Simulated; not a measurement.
# BN (singlet): wave-function methods side by side at distance B1–N2 = 1.262 Å, 6-31G

Aim: climb from Hartree-Fock through coupled cluster and multireference methods for BN (singlet) at one geometry and basis, and see what each rung misses.

Method: 6-31G, core rule «outside noble gas», up to 2 orbitals frozen; program: unnamed code, Gaussian basis.

The runs, in order: UHF; CCSD(T) on RHF; CCSD(T) on UHF; BCCD(T) on RHF; CISD; CCSDT(Q) on RHF; CCSDT(Q) on UHF; CISDTQ; CCSDTQ on RHF; CCSDTQ on UHF; CASSCF and MRCISD+Q, 2 electrons in 2 orbitals; CASSCF and NEVPT2, 2 electrons in 2 orbitals; CASSCF and MRCISD+Q, 8 electrons in 8 orbitals; CASSCF and NEVPT2, 8 electrons in 8 orbitals; Full CI.

23 further runs of the same task are left out: 2 for a known fault of the program, 16 that didn't finish, 5 set aside as unsound or not needed.

## (1) The geometry

The geometry derives from a PBE0/def2-TZVP stationary point (not a proven minimum). One bond is set to the value named and the two fragments are kept rigid.

2 atoms, charge 0, spin multiplicity 1.

Atoms are counted from 1 here; the program's logs count them from 0.

Bond lengths: B1–N2 1.262 Å.

In the tables R marks a restricted determinant and U an unrestricted one; 'valence' is the active space of 8 electrons in 8 orbitals; 'pair' is the active space of 2 electrons in 2 orbitals; energies count from the table's Hartree-Fock row.

## (2) UHF

in.yaml reads:

```yaml
crystal:
  periodic: [false, false, false]
  atoms:
    - {symbol: B, position_ang: [0.000000, 0.000000, 0.000000]}
    - {symbol: N, position_ang: [0.000000, 0.000000, 1.261538]}
basis:
  gaussian: {orbitals: 6-31G}
magnetization: {spin_polarized: true, initial_magnetization: 0}
hamiltonian: {xc: hf}
output: {orbitals: {seedname: orbitals}}
```

The run is started by

```
> dft run in.yaml --threads 1 --pin off --events-out ev --progress --plain --max-ram 2393MiB
```

What it wrote:

```text
Functional definition: HF
  name "HF"
  cite "Fock, Z. Phys. 61, 126 (1930) doi:10.1007/BF01340294"
  parent pbe
  exchange = exact_x
  correlation = 0
258 factors; integrals over basis functions are off by at most 1.2e-4 eV
mean field evaluation 1: about -2140.3989 eV, gradient 3.0e1 eV
mean field evaluation 2: about -2140.4025 eV, gradient 3.0e1 eV
mean field evaluation 4: about -2145.5617 eV, gradient 1.4e0 eV
mean field evaluation 8: about -2145.6763 eV, gradient 3.0e-1 eV
mean field evaluation 16: about -2145.9316 eV, gradient 1.8e0 eV
mean field evaluation 32: about -2147.1732 eV, gradient 5.7e-2 eV
mean field evaluation 64: about -2140.3989 eV, gradient 3.0e1 eV
mean field evaluation 96: about -2133.8907 eV, gradient 1.8e1 eV
mean field evaluation 128: about -2143.5925 eV, gradient 2.5e1 eV
mean field evaluation 160: about -2143.5442 eV, gradient 5.5e0 eV
mean field evaluation 192: about -2145.6682 eV, gradient 2.9e-1 eV
mean field -2148.24763963 eV, -78.9466446218 hartree, gradient 7.8e-6 eV, S^2 1.203370; 8 other end points of the search recorded, 0 dependent functions left out
reference -2148.24763963 eV, -78.9466446218 hartree; 6, 6 occupied and 12, 12 virtual orbitals, 258 factors
Total energy: -2148.24763963 eV, -78.9466446218 hartree
```

It took 0.21 s on 1 thread of Arm Neoverse V2, shared host.

From the report: ⟨S²⟩ of the determinant 1.203 (pure singlet: 0.00). The determinant is far from a pure spin state, so its energy mixes those of several spin states (harmless only where they are near-degenerate, as at dissociation).

The unrestricted solution breaks the spin symmetry, so the restricted determinant is unstable here.

## (3) CCSD(T) on RHF

in.yaml reads:

```yaml
crystal:
  periodic: [false, false, false]
  atoms:
    - {symbol: B, position_ang: [0.000000, 0.000000, 0.000000]}
    - {symbol: N, position_ang: [0.000000, 0.000000, 1.261538]}
basis:
  gaussian: {orbitals: 6-31G}
magnetization: {spin_polarized: false}
correlation: {method: ccsd_t, electrons: outside_noble_gas}
```

The command is unchanged.

What it wrote, shortened:

```text
Functional definition: HF
  name "HF"
  cite "Fock, Z. Phys. 61, 126 (1930) doi:10.1007/BF01340294"
  parent pbe
[...]
258 factors; integrals over basis functions are off by at most 1.2e-4 eV
[...]
mean field -2145.68276213 eV, -78.8523871122 hartree, gradient 9.6e-7 eV, S^2 0.000000; 8 other end points of the search recorded, 0 dependent functions left out; unrestricted orbitals would lower it
[...]
determinant -2145.68276213 eV, -78.8523871122 hartree, with singles and doubles -2152.03003667 eV, -79.0856451492 hartree
determinant -2144.38196571 eV, -78.8045837254 hartree, with singles and doubles -2148.16087411 eV, -78.9434560479 hartree
unrestricted determinant -2148.24763963 eV, -78.9466446217 hartree, S^2 1.2034
2 core orbitals not correlated: weight in the atoms' cores, before any rotation towards them, 1.000 or more for the frozen orbitals, at most 0.000 for the correlated occupied ones
reference -2145.68276213 eV, -78.8523871122 hartree; 4, 4 occupied and 12, 12 virtual orbitals, 258 factors
second order -6.39146562 eV of doubles, -0.00000000 eV of singles
cycle   1  -6.31663658 eV  change    3.1e-2 eV  update   7.6e-3
[...]
cycle  10  -6.32825076 eV  change    2.0e-6 eV  update   1.4e-6
perturbative correction -0.75611530 eV, -0.0277867248 hartree
WARN: the results are in doubt because among natural orbitals full CI differs from the method by +0.103 eV
Total energy: -2152.76712819 eV, -79.1127327632 hartree
In doubt: among natural orbitals full CI differs from the method by +0.103 eV
```

Wall time 0.42 s (1 thread of Arm Neoverse V2, shared host).

From the report: correlation -7.0844 eV; T1 0.101; largest double amplitude 0.29. Mind the lines of doubt at the end of the log.

## (4) CCSD(T) on UHF

in.yaml, as its differences from that of step 3:

```diff
@@ -7,3 +7,3 @@
   gaussian: {orbitals: 6-31G}
-magnetization: {spin_polarized: false}
+magnetization: {spin_polarized: true, initial_magnetization: 0}
 correlation: {method: ccsd_t, electrons: outside_noble_gas}
```

Launched as before.

What it wrote, shortened:

```text
Functional definition: HF
  name "HF"
  cite "Fock, Z. Phys. 61, 126 (1930) doi:10.1007/BF01340294"
  parent pbe
[...]
258 factors; integrals over basis functions are off by at most 1.2e-4 eV
[...]
mean field -2148.24763963 eV, -78.9466446218 hartree, gradient 4.1e-6 eV, S^2 1.203370; 17 other end points of the search recorded, 0 dependent functions left out
determinant -2148.24763963 eV, -78.9466446218 hartree, with singles and doubles -2151.76256084 eV, -79.0758155937 hartree
determinant -2148.11781109 eV, -78.9418735110 hartree, with singles and doubles -2151.99460000 eV, -79.0843428756 hartree
determinant -2145.90680843 eV, -78.8606206621 hartree, with singles and doubles -2149.25141387 eV, -78.9835326448 hartree
determinant -2145.68276213 eV, -78.8523871122 hartree, with singles and doubles -2152.01915567 eV, -79.0852452799 hartree
determinant -2148.24763963 eV, -78.9466446218 hartree, with singles and doubles -2151.78114832 eV, -79.0764986709 hartree
determinant -2148.11781109 eV, -78.9418735110 hartree, with singles and doubles -2152.14969876 eV, -79.0900426501 hartree
determinant -2145.68276213 eV, -78.8523871122 hartree, with singles and doubles -2152.01101352 eV, -79.0849460614 hartree
2 core orbitals not correlated: weight in the atoms' cores, before any rotation towards them, 1.000 or more for the frozen orbitals, at most 0.000 for the correlated occupied ones
reference -2148.11781109 eV, -78.9418735110 hartree; 4, 4 occupied and 12, 12 virtual orbitals, 258 factors
second order -3.06957012 eV of doubles, -0.00000000 eV of singles
cycle   1  -4.03188616 eV  change    1.5e-6 eV  update   2.0e-6
perturbative correction -0.18013191 eV, -0.0066197257 hartree
WARN: the results are in doubt because among natural orbitals full CI differs from the method by -0.268 eV
Total energy: -2152.32982916 eV, -79.0966623202 hartree
In doubt: among natural orbitals full CI differs from the method by -0.268 eV
```

Wall time 0.9 s (1 thread of Arm Neoverse V2, shared host).

From the report: ⟨S²⟩ of the determinant 1.350 (pure singlet: 0.00); correlation -4.2120 eV; T1 0.101; largest double amplitude 0.21. The determinant is far from a pure spin state, so its energy mixes those of several spin states (harmless only where they are near-degenerate, as at dissociation). Mind the lines of doubt at the end of the log.

## (5) BCCD(T) on RHF

in.yaml reads:

```yaml
crystal:
  periodic: [false, false, false]
  atoms:
    - {symbol: B, position_ang: [0.000000, 0.000000, 0.000000]}
    - {symbol: N, position_ang: [0.000000, 0.000000, 1.261538]}
basis:
  gaussian: {orbitals: 6-31G}
magnetization: {spin_polarized: false}
correlation: {method: bccd_t, electrons: outside_noble_gas}
```

The command is unchanged.

What it wrote, shortened:

```text
Functional definition: HF
  name "HF"
  cite "Fock, Z. Phys. 61, 126 (1930) doi:10.1007/BF01340294"
  parent pbe
[...]
258 factors; integrals over basis functions are off by at most 1.2e-4 eV
[...]
mean field -2145.68276213 eV, -78.8523871122 hartree, gradient 9.6e-7 eV, S^2 0.000000; 8 other end points of the search recorded, 0 dependent functions left out; unrestricted orbitals would lower it
[...]
determinant -2145.68276213 eV, -78.8523871122 hartree, with singles and doubles -2152.03003667 eV, -79.0856451492 hartree
determinant -2144.38196571 eV, -78.8045837254 hartree, with singles and doubles -2148.16087411 eV, -78.9434560479 hartree
unrestricted determinant -2148.24763963 eV, -78.9466446217 hartree, S^2 1.2034
2 core orbitals not correlated: weight in the atoms' cores, before any rotation towards them, 1.000 or more for the frozen orbitals, at most 0.000 for the correlated occupied ones
reference -2145.68276213 eV, -78.8523871122 hartree; 4, 4 occupied and 12, 12 virtual orbitals, 258 factors
second order -6.39146562 eV of doubles, -0.00000000 eV of singles
cycle   1  -5.90443104 eV  change    4.4e-1 eV  update   1.4e-1
[...]
cycle  14  -6.26697730 eV  change    6.9e-6 eV  update   1.0e-6
perturbative correction -0.68856129 eV, -0.0253041606 hartree
Total energy: -2152.63830071 eV, -79.1079984406 hartree
```

Run time: 0.48 s. Hardware: 1 thread of Arm Neoverse V2, shared host.

From the report: correlation -6.9555 eV; largest double amplitude 0.30.

## (6) CISD

in.yaml reads:

```yaml
crystal:
  periodic: [false, false, false]
  atoms:
    - {symbol: B, position_ang: [0.000000, 0.000000, 0.000000]}
    - {symbol: N, position_ang: [0.000000, 0.000000, 1.261538]}
basis:
  gaussian: {orbitals: 6-31G}
correlation: {active_space: {ras: {orbitals: [4, 0, 12], electrons: 8, max_holes: 2, max_particles: 2}, fixed_orbitals: true}}
```

Same command.

What it wrote:

```text
Functional definition: HF
  name "HF"
  cite "Fock, Z. Phys. 61, 126 (1930) doi:10.1007/BF01340294"
  parent pbe
  exchange = exact_x
  correlation = 0
258 factors; integrals over basis functions are off by at most 1.2e-4 eV
mean field evaluation 1: about -2140.3989 eV, gradient 4.3e1 eV
mean field evaluation 2: about -2140.4025 eV, gradient 4.3e1 eV
mean field evaluation 4: about -2145.5617 eV, gradient 2.0e0 eV
mean field evaluation 8: about -2145.6826 eV, gradient 9.9e-2 eV
mean field evaluation 16: about -2143.3646 eV, gradient 1.0e1 eV
mean field evaluation 32: about -2145.1926 eV, gradient 4.4e0 eV
mean field evaluation 64: about -2144.3856 eV, gradient 5.8e-4 eV
mean field -2145.68276213 eV, -78.8523871122 hartree, gradient 9.6e-7 eV, S^2 0.000000; 8 other end points of the search recorded, 0 dependent functions left out
reference -2145.68276213 eV, -78.8523871122 hartree; 6, 6 occupied and 12, 12 virtual orbitals, 258 factors
state -2151.30869999 eV, -79.0591365152 hartree
Total energy: -2151.30869999 eV, -79.0591365152 hartree
```

It took 0.21 s on 1 thread of Arm Neoverse V2, shared host.

From the report: 889 determinants.

## (7) CCSDT(Q) on RHF

in.yaml reads:

```yaml
crystal:
  periodic: [false, false, false]
  atoms:
    - {symbol: B, position_ang: [0.000000, 0.000000, 0.000000]}
    - {symbol: N, position_ang: [0.000000, 0.000000, 1.261538]}
basis:
  gaussian: {orbitals: 6-31G}
magnetization: {spin_polarized: false}
correlation: {method: ccsdt_q, electrons: outside_noble_gas}
```

Same command.

What it wrote, shortened:

```text
Functional definition: HF
  name "HF"
  cite "Fock, Z. Phys. 61, 126 (1930) doi:10.1007/BF01340294"
  parent pbe
[...]
405 factors; integrals over basis functions are off by at most 7.3e-8 eV
[...]
mean field -2145.68282873 eV, -78.8523895599 hartree, gradient 9.5e-7 eV, S^2 0.000000; 8 other end points of the search recorded, 0 dependent functions left out; unrestricted orbitals would lower it
[...]
determinant -2145.68282873 eV, -78.8523895599 hartree, with singles and doubles -2152.03008198 eV, -79.0856468145 hartree
determinant -2144.38199531 eV, -78.8045848134 hartree, with singles and doubles -2148.16092193 eV, -78.9434578052 hartree
[...]
unrestricted determinant -2148.24769780 eV, -78.9466467596 hartree, S^2 1.2034
2 core orbitals not correlated: weight in the atoms' cores, before any rotation towards them, 1.000 or more for the frozen orbitals, at most 0.000 for the correlated occupied ones
reference -2145.68282873 eV, -78.8523895599 hartree; 4, 4 occupied and 12, 12 virtual orbitals, 405 factors
second order -6.39145980 eV of doubles, -0.00000000 eV of singles
cycle   1  -5.10316371 eV  change     1.3e0 eV  update   2.6e-1
[...]
cycle  21  -6.93328158 eV  change   -1.5e-8 eV  update   1.3e-7
perturbative correction -0.05881075 eV, -0.0021612554 hartree
Total energy: -2152.67492107 eV, -79.1093442137 hartree
```

Run time: 0.72 s. Hardware: 1 thread of Arm Neoverse V2, shared host.

From the report: correlation -6.9921 eV; T1 0.108; largest double amplitude 0.40.

## (8) CCSDT(Q) on UHF

in.yaml, as its differences from that of step 7:

```diff
@@ -7,3 +7,3 @@
   gaussian: {orbitals: 6-31G}
-magnetization: {spin_polarized: false}
+magnetization: {spin_polarized: true, initial_magnetization: 0}
 correlation: {method: ccsdt_q, electrons: outside_noble_gas}
```

Launched as before.

What it wrote, shortened:

```text
Functional definition: HF
  name "HF"
  cite "Fock, Z. Phys. 61, 126 (1930) doi:10.1007/BF01340294"
  parent pbe
[...]
405 factors; integrals over basis functions are off by at most 7.3e-8 eV
[...]
mean field -2148.24769780 eV, -78.9466467597 hartree, gradient 4.1e-6 eV, S^2 1.203366; 17 other end points of the search recorded, 0 dependent functions left out
determinant -2148.24769780 eV, -78.9466467597 hartree, with singles and doubles -2151.76262099 eV, -79.0758178043 hartree
determinant -2148.11787888 eV, -78.9418760023 hartree, with singles and doubles -2151.99466047 eV, -79.0843450978 hartree
determinant -2145.90684902 eV, -78.8606221537 hartree, with singles and doubles -2149.25145834 eV, -78.9835342792 hartree
determinant -2145.68282873 eV, -78.8523895599 hartree, with singles and doubles -2152.01920040 eV, -79.0852469237 hartree
determinant -2148.24769780 eV, -78.9466467597 hartree, with singles and doubles -2151.78121006 eV, -79.0765009400 hartree
determinant -2148.11787888 eV, -78.9418760023 hartree, with singles and doubles -2152.14975430 eV, -79.0900446909 hartree
determinant -2145.68282873 eV, -78.8523895599 hartree, with singles and doubles -2152.01106175 eV, -79.0849478338 hartree
2 core orbitals not correlated: weight in the atoms' cores, before any rotation towards them, 1.000 or more for the frozen orbitals, at most 0.000 for the correlated occupied ones
reference -2148.11787888 eV, -78.9418760023 hartree; 4, 4 occupied and 12, 12 virtual orbitals, 405 factors
second order -3.06958236 eV of doubles, -0.00000000 eV of singles
cycle   1  -3.21750241 eV  change   -1.5e-1 eV  update   9.5e-2
[...]
cycle   7  -4.42233072 eV  change    2.6e-7 eV  update   4.7e-8
perturbative correction -0.11293386 eV, -0.0041502428 hartree
Total energy: -2152.65314347 eV, -79.1085439017 hartree
```

Run time: 6 s. Hardware: 1 thread of Arm Neoverse V2, shared host.

From the report: ⟨S²⟩ of the determinant 1.350 (pure singlet: 0.00); correlation -4.5353 eV; T1 0.133; largest double amplitude 0.44. The determinant is far from a pure spin state, so its energy mixes those of several spin states (harmless only where they are near-degenerate, as at dissociation).

## (9) CISDTQ

in.yaml reads:

```yaml
crystal:
  periodic: [false, false, false]
  atoms:
    - {symbol: B, position_ang: [0.000000, 0.000000, 0.000000]}
    - {symbol: N, position_ang: [0.000000, 0.000000, 1.261538]}
basis:
  gaussian: {orbitals: 6-31G}
correlation: {active_space: {ras: {orbitals: [4, 0, 12], electrons: 8, max_holes: 4, max_particles: 4}, fixed_orbitals: true}}
```

The command is unchanged.

What it wrote:

```text
Functional definition: HF
  name "HF"
  cite "Fock, Z. Phys. 61, 126 (1930) doi:10.1007/BF01340294"
  parent pbe
  exchange = exact_x
  correlation = 0
258 factors; integrals over basis functions are off by at most 1.2e-4 eV
mean field evaluation 1: about -2140.3989 eV, gradient 4.3e1 eV
mean field evaluation 2: about -2140.4025 eV, gradient 4.3e1 eV
mean field evaluation 4: about -2145.5617 eV, gradient 2.0e0 eV
mean field evaluation 8: about -2145.6826 eV, gradient 9.9e-2 eV
mean field evaluation 16: about -2143.3646 eV, gradient 1.0e1 eV
mean field evaluation 32: about -2145.1926 eV, gradient 4.4e0 eV
mean field evaluation 64: about -2144.3856 eV, gradient 5.8e-4 eV
mean field -2145.68276213 eV, -78.8523871122 hartree, gradient 9.6e-7 eV, S^2 0.000000; 8 other end points of the search recorded, 0 dependent functions left out
reference -2145.68276213 eV, -78.8523871122 hartree; 6, 6 occupied and 12, 12 virtual orbitals, 258 factors
state -2152.50356459 eV, -79.1030469795 hartree
Total energy: -2152.50356459 eV, -79.1030469795 hartree
```

Wall time 0.94 s (1 thread of Arm Neoverse V2, shared host).

From the report: 71,423 determinants.

## (10) CCSDTQ on RHF

in.yaml reads:

```yaml
crystal:
  periodic: [false, false, false]
  atoms:
    - {symbol: B, position_ang: [0.000000, 0.000000, 0.000000]}
    - {symbol: N, position_ang: [0.000000, 0.000000, 1.261538]}
basis:
  gaussian: {orbitals: 6-31G}
magnetization: {spin_polarized: false}
correlation: {method: ccsdtq, electrons: outside_noble_gas}
```

Launched as before.

What it wrote, shortened:

```text
Functional definition: HF
  name "HF"
  cite "Fock, Z. Phys. 61, 126 (1930) doi:10.1007/BF01340294"
  parent pbe
[...]
405 factors; integrals over basis functions are off by at most 7.3e-8 eV
[...]
mean field -2145.68282873 eV, -78.8523895599 hartree, gradient 9.5e-7 eV, S^2 0.000000; 8 other end points of the search recorded, 0 dependent functions left out; unrestricted orbitals would lower it
[...]
determinant -2145.68282873 eV, -78.8523895599 hartree, with singles and doubles -2152.03008198 eV, -79.0856468145 hartree
determinant -2144.38199531 eV, -78.8045848134 hartree, with singles and doubles -2148.16092193 eV, -78.9434578052 hartree
[...]
unrestricted determinant -2148.24769780 eV, -78.9466467596 hartree, S^2 1.2034
2 core orbitals not correlated: weight in the atoms' cores, before any rotation towards them, 1.000 or more for the frozen orbitals, at most 0.000 for the correlated occupied ones
reference -2145.68282873 eV, -78.8523895599 hartree; 4, 4 occupied and 12, 12 virtual orbitals, 405 factors
second order -6.39145980 eV of doubles, -0.00000000 eV of singles
cycle   1  -5.10316181 eV  change     1.3e0 eV  update   2.6e-1
[...]
cycle  23  -6.95496875 eV  change   -9.9e-8 eV  update   1.6e-7
Total energy: -2152.63779748 eV, -79.1079799471 hartree
```

Wall time 3.3 s (1 thread of Arm Neoverse V2, shared host).

From the report: correlation -6.9550 eV; T1 0.105; largest double amplitude 0.40.

## (11) CCSDTQ on UHF

in.yaml, as its differences from that of step 10:

```diff
@@ -7,3 +7,3 @@
   gaussian: {orbitals: 6-31G}
-magnetization: {spin_polarized: false}
+magnetization: {spin_polarized: true, initial_magnetization: 0}
 correlation: {method: ccsdtq, electrons: outside_noble_gas}
```

Launched as before.

What it wrote, shortened:

```text
Functional definition: HF
  name "HF"
  cite "Fock, Z. Phys. 61, 126 (1930) doi:10.1007/BF01340294"
  parent pbe
[...]
405 factors; integrals over basis functions are off by at most 7.3e-8 eV
[...]
mean field -2148.24769780 eV, -78.9466467597 hartree, gradient 4.1e-6 eV, S^2 1.203366; 17 other end points of the search recorded, 0 dependent functions left out
determinant -2148.24769780 eV, -78.9466467597 hartree, with singles and doubles -2151.76262099 eV, -79.0758178043 hartree
determinant -2148.11787888 eV, -78.9418760023 hartree, with singles and doubles -2151.99466047 eV, -79.0843450978 hartree
determinant -2145.90684902 eV, -78.8606221537 hartree, with singles and doubles -2149.25145834 eV, -78.9835342792 hartree
determinant -2145.68282873 eV, -78.8523895599 hartree, with singles and doubles -2152.01920040 eV, -79.0852469237 hartree
determinant -2148.24769780 eV, -78.9466467597 hartree, with singles and doubles -2151.78121006 eV, -79.0765009400 hartree
determinant -2148.11787888 eV, -78.9418760023 hartree, with singles and doubles -2152.14975430 eV, -79.0900446909 hartree
determinant -2145.68282873 eV, -78.8523895599 hartree, with singles and doubles -2152.01106175 eV, -79.0849478338 hartree
2 core orbitals not correlated: weight in the atoms' cores, before any rotation towards them, 1.000 or more for the frozen orbitals, at most 0.000 for the correlated occupied ones
reference -2148.11787888 eV, -78.9418760023 hartree; 4, 4 occupied and 12, 12 virtual orbitals, 405 factors
second order -3.06958236 eV of doubles, -0.00000000 eV of singles
cycle   1  -3.21750241 eV  change   -1.5e-1 eV  update   9.5e-2
[...]
cycle  33  -4.51827898 eV  change   -6.4e-7 eV  update   2.3e-7
WARN: these amplitudes may be one of several solutions (largest doubles amplitude 0.53, level shift 0.00 eV)
Total energy: -2152.63615786 eV, -79.1079196922 hartree
```

It took 23 s on 1 thread of Arm Neoverse V2, shared host.

From the report: ⟨S²⟩ of the determinant 1.350 (pure singlet: 0.00); correlation -4.5183 eV; T1 0.147; largest double amplitude 0.53. The determinant is far from a pure spin state, so its energy mixes those of several spin states (harmless only where they are near-degenerate, as at dissociation). The report flags that the cluster equations may have other roots.

(Continued in part 2 of 2.)
